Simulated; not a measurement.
# BO (doublet): from Hartree-Fock to the top rungs at distance B1–O2 = 4.023 Å, 6-31G

How much of the correlation energy of BO (doublet) does each wave-function method recover here?

Computed with an electronic-structure code, Gaussian basis. Level: 6-31G, core rule «outside noble gas», up to 2 orbitals frozen.

The runs, in order: UHF; CCSD(T) on UHF; BCCD(T) on natural orbitals of UHF; CISD; CCSDT(Q) on natural orbitals of UHF; CCSDT(Q) on UHF; CISDTQ; CCSDTQ on natural orbitals of UHF; CCSDTQ on UHF; CASSCF and MRCISD+Q, 3 electrons in 3 orbitals; CASSCF and NEVPT2, 3 electrons in 3 orbitals; CASSCF and MRCISD+Q, 9 electrons in 8 orbitals; CASSCF and NEVPT2, 9 electrons in 8 orbitals; Full CI.

22 further runs of the same task are left out: 4 for a known fault of the program, 15 that didn't finish, 3 set aside as unsound or not needed.

**1. The geometry**

The geometry derives from a PBE0/def2-TZVP stationary point (not a proven minimum). One bond is set to the value named and the two fragments are kept rigid.

2 atoms, charge 0, spin multiplicity 2.

Atoms are counted from 1 here; the program's logs count them from 0.

No contacts short enough for the rule that draws bonds.

In the tables R marks a restricted open-shell determinant and U an unrestricted one; 'pair' is the active space of 3 electrons in 3 orbitals; 'valence' is the active space of 9 electrons in 8 orbitals; energies count from the table's Hartree-Fock row.

**2. UHF**

in.yaml

```yaml
crystal:
  periodic: [false, false, false]
  atoms:
    - {symbol: B, position_ang: [0.000000, 0.000000, 0.000000]}
    - {symbol: O, position_ang: [0.000000, 0.000000, 4.023000]}
basis:
  gaussian: {orbitals: 6-31G}
magnetization: {spin_polarized: true, initial_magnetization: 1}
hamiltonian: {xc: hf}
output: {orbitals: {seedname: orbitals}}
```

The run is started by

```
$ dft run in.yaml --threads 1 --pin off --events-out ev --progress --plain --max-ram 2393MiB
```

What it wrote (excerpt; [...] marks lines left out):

```text
Functional definition: HF
  name "HF"
  cite "Fock, Z. Phys. 61, 126 (1930) doi:10.1007/BF01340294"
  parent pbe
[...]
201 factors; integrals over basis functions are off by at most 3.7e-4 eV
[...]
mean field -2702.09810629 eV, -99.3002738583 hartree, gradient 8.4e-6 eV, S^2 1.754020; 14 other end points of the search recorded, 0 dependent functions left out
reference -2702.09810629 eV, -99.3002738583 hartree; 7, 6 occupied and 11, 12 virtual orbitals, 201 factors
Total energy: -2702.09810629 eV, -99.3002738583 hartree
```

Wall time 0.48 s (1 thread of Arm Neoverse V1, shared host).

From the report: ⟨S²⟩ of the determinant 1.754 (pure doublet: 0.75). The determinant is far from a pure spin state, so its energy mixes those of several spin states (harmless only where they are near-degenerate, as at dissociation).

**3. CCSD(T) on UHF**

in.yaml, as its differences from that of step 2:

```diff
@@ -8,3 +8,3 @@
 magnetization: {spin_polarized: true, initial_magnetization: 1}
-hamiltonian: {xc: hf}
-output: {orbitals: {seedname: orbitals}}
+correlation: {method: ccsd_t, electrons: outside_noble_gas}
+output: {forces: true}
```

The command is unchanged.

What it wrote (excerpt; [...] marks lines left out):

```text
Functional definition: HF
  name "HF"
  cite "Fock, Z. Phys. 61, 126 (1930) doi:10.1007/BF01340294"
  parent pbe
[...]
201 factors; integrals over basis functions are off by at most 3.7e-4 eV
[...]
mean field -2702.09810629 eV, -99.3002738583 hartree, gradient 1.4e-6 eV, S^2 1.754020; 42 other end points of the search recorded, 0 dependent functions left out
[...]
cycle   1  -2.71930270 eV  change    6.0e-6 eV  update   7.2e-6
[...]
cycle   9  -2.71929742 eV  change  -9.7e-10 eV  update   2.3e-9
perturbative correction -0.01867244 eV, -0.0006861995 hartree
[...]
Total energy: -2704.83486423 eV, -99.4008478577 hartree
Atom 0 at     0.000000     0.000000     0.000000 Å, force    -0.000000     0.000000     0.038904 eV/Å
Atom 1 at     0.000000     0.000000     4.023000 Å, force     0.000000    -0.000000    -0.038904 eV/Å
Dipole moment:    -0.000000    -0.000000    -0.016208 e Å
```

Run time: 4.1 s. Hardware: 1 thread of Arm Neoverse V1, shared host.

From the report: ⟨S²⟩ of the determinant 1.752 (pure doublet: 0.75); correlation -2.7380 eV; T1 0.006; largest double amplitude 0.15. The determinant is far from a pure spin state, so its energy mixes those of several spin states (harmless only where they are near-degenerate, as at dissociation).

**4. BCCD(T) on natural orbitals of UHF**

in.yaml

```yaml
crystal:
  periodic: [false, false, false]
  atoms:
    - {symbol: B, position_ang: [0.000000, 0.000000, 0.000000]}
    - {symbol: O, position_ang: [0.000000, 0.000000, 4.023000]}
basis:
  gaussian: {orbitals: 6-31G}
magnetization: {spin_polarized: false, initial_magnetization: 1}
correlation: {method: bccd_t, electrons: outside_noble_gas}
```

Launched as before.

What it wrote (excerpt; [...] marks lines left out):

```text
Functional definition: HF
  name "HF"
  cite "Fock, Z. Phys. 61, 126 (1930) doi:10.1007/BF01340294"
  parent pbe
[...]
201 factors; integrals over basis functions are off by at most 3.7e-4 eV
[...]
mean field -2698.72589033 eV, -99.1763472076 hartree, gradient 1.6e-6 eV, S^2 0.750000; 30 other end points of the search recorded, 0 dependent functions left out
[...]
determinant -2698.72589033 eV, -99.1763472076 hartree, with singles and doubles -2702.22725976 eV, -99.3050201608 hartree
[...]
reference -2695.11874781 eV, -99.0437871649 hartree; 5, 4 occupied and 11, 12 virtual orbitals, 201 factors
second order -9.01040242 eV of doubles, -3.51675247 eV of singles
cycle   1  -9.91846981 eV  change   -2.4e-1 eV  update   4.2e-2
[...]
cycle  29  -9.69440347 eV  change    1.5e-6 eV  update   2.4e-6
perturbative correction -0.02056811 eV, -0.0007558640 hartree
WARN: these amplitudes may be one of several solutions (largest doubles amplitude 0.15, level shift 15.50 eV)
Total energy: -2704.83371939 eV, -99.4008057854 hartree
```

Run time: 2.5 s. Hardware: 1 thread of Arm Neoverse V1, shared host.

From the report: correlation -9.7150 eV; largest double amplitude 0.15. The report flags that the cluster equations may have other roots.

**5. CISD**

in.yaml, as its differences from that of step 4:

```diff
@@ -8,2 +8,2 @@
 magnetization: {spin_polarized: false, initial_magnetization: 1}
-correlation: {method: bccd_t, electrons: outside_noble_gas}
+correlation: {active_space: {ras: {orbitals: [4, 1, 11], electrons: 9, max_holes: 2, max_particles: 2}, fixed_orbitals: true}}
```

Launched as before.

What it wrote (excerpt; [...] marks lines left out):

```text
Functional definition: HF
  name "HF"
  cite "Fock, Z. Phys. 61, 126 (1930) doi:10.1007/BF01340294"
  parent pbe
[...]
201 factors; integrals over basis functions are off by at most 3.7e-4 eV
[...]
mean field -2698.72589033 eV, -99.1763472076 hartree, gradient 1.6e-6 eV, S^2 0.750000; 24 other end points of the search recorded, 0 dependent functions left out
reference -2698.72589033 eV, -99.1763472076 hartree; 7, 6 occupied and 11, 12 virtual orbitals, 201 factors
state -2702.64945431 eV, -99.3205355245 hartree
Total energy: -2702.64945431 eV, -99.3205355245 hartree
```

It took 0.96 s on 1 thread of Arm Neoverse V1, shared host.

From the report: 1,319 determinants.

**6. CCSDT(Q) on natural orbitals of UHF**

in.yaml, as its differences from that of step 5:

```diff
@@ -8,2 +8,2 @@
 magnetization: {spin_polarized: false, initial_magnetization: 1}
-correlation: {active_space: {ras: {orbitals: [4, 1, 11], electrons: 9, max_holes: 2, max_particles: 2}, fixed_orbitals: true}}
+correlation: {method: ccsdt_q, electrons: outside_noble_gas}
```

Launched as before.

What it wrote (excerpt; [...] marks lines left out):

```text
Functional definition: HF
  name "HF"
  cite "Fock, Z. Phys. 61, 126 (1930) doi:10.1007/BF01340294"
  parent pbe
[...]
312 factors; integrals over basis functions are off by at most 1.4e-7 eV
[...]
mean field -2698.72591047 eV, -99.1763479477 hartree, gradient 1.6e-6 eV, S^2 0.750000; 29 other end points of the search recorded, 0 dependent functions left out
[...]
determinant -2698.72591047 eV, -99.1763479477 hartree, with singles and doubles -2702.22731847 eV, -99.3050223182 hartree
[...]
second order -9.01054843 eV of doubles, -3.51677551 eV of singles
cycle   1  -9.68070194 eV  change    7.1e-6 eV  update   1.2e-2
[...]
the amplitudes didn't converge, or were refused; trying again from first-order amplitudes
[...]
cycle 270  -9.72658163 eV  change   -8.6e-7 eV  update   5.7e-8
perturbative correction -0.00964721 eV, -0.0003545283 hartree
WARN: these amplitudes may be one of several solutions (largest doubles amplitude 0.82, level shift 15.50 eV)
Total energy: -2704.85497715 eV, -99.4015869935 hartree
```

Wall time 20 s (1 thread of Arm Neoverse V1, shared host).

From the report: correlation -9.7362 eV; T1 0.084; largest double amplitude 0.82. The report flags that the cluster equations may have other roots.

**7. CCSDT(Q) on UHF**

in.yaml, as its differences from that of step 6:

```diff
@@ -7,3 +7,3 @@
   gaussian: {orbitals: 6-31G}
-magnetization: {spin_polarized: false, initial_magnetization: 1}
+magnetization: {spin_polarized: true, initial_magnetization: 1}
 correlation: {method: ccsdt_q, electrons: outside_noble_gas}
```

Same command.

What it wrote (excerpt; [...] marks lines left out):

```text
Functional definition: HF
  name "HF"
  cite "Fock, Z. Phys. 61, 126 (1930) doi:10.1007/BF01340294"
  parent pbe
[...]
312 factors; integrals over basis functions are off by at most 1.4e-7 eV
[...]
mean field -2702.09812534 eV, -99.3002745584 hartree, gradient 7.9e-11 eV, S^2 1.754020; 43 other end points of the search recorded, 0 dependent functions left out
[...]
reference -2702.09691453 eV, -99.3002300617 hartree; 5, 4 occupied and 11, 12 virtual orbitals, 312 factors
second order -1.98042565 eV of doubles, -0.00000000 eV of singles
cycle   1  -2.41448402 eV  change   -4.3e-1 eV  update   6.6e-2
[...]
cycle 146  -2.74840658 eV  change   -4.7e-9 eV  update   7.2e-7
perturbative correction -0.00230628 eV, -0.0000847541 hartree
Total energy: -2704.84762738 eV, -99.4013168948 hartree
```

Wall time 13 s (1 thread of Arm Neoverse V1, shared host).

From the report: ⟨S²⟩ of the determinant 1.752 (pure doublet: 0.75); correlation -2.7507 eV; T1 0.010; largest double amplitude 0.21. The determinant is far from a pure spin state, so its energy mixes those of several spin states (harmless only where they are near-degenerate, as at dissociation).

**8. CISDTQ**

in.yaml

```yaml
crystal:
  periodic: [false, false, false]
  atoms:
    - {symbol: B, position_ang: [0.000000, 0.000000, 0.000000]}
    - {symbol: O, position_ang: [0.000000, 0.000000, 4.023000]}
basis:
  gaussian: {orbitals: 6-31G}
magnetization: {spin_polarized: false, initial_magnetization: 1}
correlation: {active_space: {ras: {orbitals: [4, 1, 11], electrons: 9, max_holes: 4, max_particles: 4}, fixed_orbitals: true}}
```

Launched as before.

What it wrote (excerpt; [...] marks lines left out):

```text
Functional definition: HF
  name "HF"
  cite "Fock, Z. Phys. 61, 126 (1930) doi:10.1007/BF01340294"
  parent pbe
[...]
201 factors; integrals over basis functions are off by at most 3.7e-4 eV
[...]
mean field -2698.72589033 eV, -99.1763472076 hartree, gradient 1.6e-6 eV, S^2 0.750000; 24 other end points of the search recorded, 0 dependent functions left out
reference -2698.72589033 eV, -99.1763472076 hartree; 7, 6 occupied and 11, 12 virtual orbitals, 201 factors
state -2704.76778217 eV, -99.3983826371 hartree
Total energy: -2704.76778217 eV, -99.3983826371 hartree
```

Run time: 10 s. Hardware: 1 thread of Arm Neoverse V1, shared host.

From the report: 130,665 determinants.

**9. CCSDTQ on natural orbitals of UHF**

in.yaml, as its differences from that of step 8:

```diff
@@ -8,2 +8,2 @@
 magnetization: {spin_polarized: false, initial_magnetization: 1}
-correlation: {active_space: {ras: {orbitals: [4, 1, 11], electrons: 9, max_holes: 4, max_particles: 4}, fixed_orbitals: true}}
+correlation: {method: ccsdtq, electrons: outside_noble_gas}
```

The command is unchanged.

What it wrote:

```text
Functional definition: HF
  name "HF"
  cite "Fock, Z. Phys. 61, 126 (1930) doi:10.1007/BF01340294"
  parent pbe
  exchange = exact_x
  correlation = 0
312 factors; integrals over basis functions are off by at most 1.4e-7 eV
mean field evaluation 1: about -2694.5766 eV, gradient 2.8e1 eV
mean field evaluation 2: about -2694.5766 eV, gradient 2.8e1 eV
mean field evaluation 4: about -2695.2841 eV, gradient 2.1e1 eV
mean field evaluation 8: about -2695.2842 eV, gradient 2.1e1 eV
mean field evaluation 16: about -2697.1196 eV, gradient 2.7e-6 eV
mean field evaluation 32: about -2696.7951 eV, gradient 9.9e-1 eV
mean field evaluation 64: about -2696.0880 eV, gradient 1.3e1 eV
mean field evaluation 96: about -2698.7017 eV, gradient 1.7e-5 eV
mean field evaluation 128: about -2698.7073 eV, gradient 3.5e-5 eV
mean field evaluation 160: about -2698.7073 eV, gradient 7.8e-2 eV
mean field evaluation 192: about -2698.7073 eV, gradient 9.7e-7 eV
mean field evaluation 224: about -2698.6830 eV, gradient 1.7e-6 eV
mean field evaluation 256: about -2698.7017 eV, gradient 8.5e-6 eV
mean field evaluation 288: about -2698.6944 eV, gradient 6.0e-1 eV
mean field evaluation 320: about -2698.6830 eV, gradient 3.3e-5 eV
mean field evaluation 352: about -2698.6845 eV, gradient 1.6e-3 eV
mean field evaluation 384: about -2698.5315 eV, gradient 7.7e0 eV
mean field evaluation 416: about -2696.0296 eV, gradient 4.1e-2 eV
mean field evaluation 448: about -2698.7025 eV, gradient 8.6e-2 eV
mean field evaluation 480: about -2698.6830 eV, gradient 8.0e-2 eV
mean field evaluation 512: about -2696.1950 eV, gradient 1.8e-1 eV
mean field evaluation 544: about -2692.0409 eV, gradient 8.7e-3 eV
mean field evaluation 576: about -2691.9957 eV, gradient 6.7e-1 eV
mean field evaluation 608: about -2691.9905 eV, gradient 2.2e-3 eV
mean field evaluation 640: about -2698.6845 eV, gradient 8.6e-3 eV
mean field evaluation 672: about -2698.6845 eV, gradient 3.6e-4 eV
mean field evaluation 704: about -2698.7073 eV, gradient 9.8e-5 eV
mean field evaluation 736: about -2691.9905 eV, gradient 4.8e-2 eV
mean field evaluation 768: about -2698.7228 eV, gradient 4.5e-1 eV
mean field evaluation 800: about -2698.6845 eV, gradient 3.2e-3 eV
mean field evaluation 832: about -2696.3688 eV, gradient 1.9e0 eV
mean field evaluation 864: about -2698.6845 eV, gradient 4.1e-6 eV
mean field evaluation 896: about -2698.7073 eV, gradient 2.9e-4 eV
mean field evaluation 928: about -2698.7257 eV, gradient 1.7e-1 eV
mean field evaluation 960: about -2696.0020 eV, gradient 1.3e0 eV
mean field evaluation 992: about -2696.2910 eV, gradient 1.5e0 eV
mean field evaluation 1024: about -2698.5890 eV, gradient 1.6e0 eV
mean field evaluation 1056: about -2698.6845 eV, gradient 3.1e-3 eV
mean field evaluation 1088: about -2696.3657 eV, gradient 1.9e0 eV
mean field evaluation 1120: about -2698.7073 eV, gradient 9.7e-7 eV
mean field -2698.72591047 eV, -99.1763479477 hartree, gradient 1.6e-6 eV, S^2 0.750000; 29 other end points of the search recorded, 0 dependent functions left out
[... 15 lines left out ...]
determinant -2698.72591047 eV, -99.1763479477 hartree, with singles and doubles -2702.22731847 eV, -99.3050223182 hartree
determinant -2698.70734299 eV, -99.1756656052 hartree, with singles and doubles -2702.30757399 eV, -99.3079716544 hartree
determinant -2698.70170998 eV, -99.1754585960 hartree, with singles and doubles -2702.30442339 eV, -99.3078558717 hartree
determinant -2698.68451941 eV, -99.1748268542 hartree, with singles and doubles -2702.28089214 eV, -99.3069911143 hartree
determinant -2698.68300903 eV, -99.1747713487 hartree, with singles and doubles -2702.30659870 eV, -99.3079358129 hartree
determinant -2697.11963594 eV, -99.1173184476 hartree, with singles and doubles -2702.94600689 eV, -99.3314336307 hartree
determinant -2696.77788425 eV, -99.1047593046 hartree, with singles and doubles -2700.37702303 eV, -99.2370252150 hartree
determinant -2696.35914296 eV, -99.0893708458 hartree, with singles and doubles -2702.04970991 eV, -99.2984953243 hartree
determinant -2696.19525620 eV, -99.0833481185 hartree, with singles and doubles -2699.87277116 eV, -99.2184943007 hartree
determinant -2696.03210927 eV, -99.0773525795 hartree, with singles and doubles -2700.38674359 eV, -99.2373824391 hartree
determinant -2696.02952367 eV, -99.0772575602 hartree, with singles and doubles -2700.29820262 eV, -99.2341286185 hartree
determinant -2697.11963594 eV, -99.1173184476 hartree, with singles and doubles -2704.78801210 eV, -99.3991260734 hartree
determinant -2695.11874831 eV, -99.0437871832 hartree, with singles and doubles -2703.10209808 eV, -99.3371698762 hartree
determinant -2695.11874831 eV, -99.0437871832 hartree, with singles and doubles -2704.79945734 eV, -99.3995466782 hartree
the reference fills the natural orbitals of an unrestricted determinant, so it is not stationary
unrestricted determinant -2702.09812534 eV, -99.3002745584 hartree, S^2 1.7540
2 core orbitals not correlated: weight in the atoms' cores, before any rotation towards them, 1.000 or more for the frozen orbitals, at most 0.000 for the correlated occupied ones
[... 1 line left out ...]
second order -9.01054843 eV of doubles, -3.51677551 eV of singles
[... 299 lines left out ...]
the amplitudes didn't converge, or were refused; trying again from first-order amplitudes
[... 135 lines left out ...]
Error: SIGTERM received: run cancelled behind 1628 evaluations of the mean field
```

Run time: 7.6 min. Hardware: 1 thread of Arm Neoverse V1, shared host.

The run was cut at its time limit; it gives no energy for the table.

(Continued in part 2 of 4.)
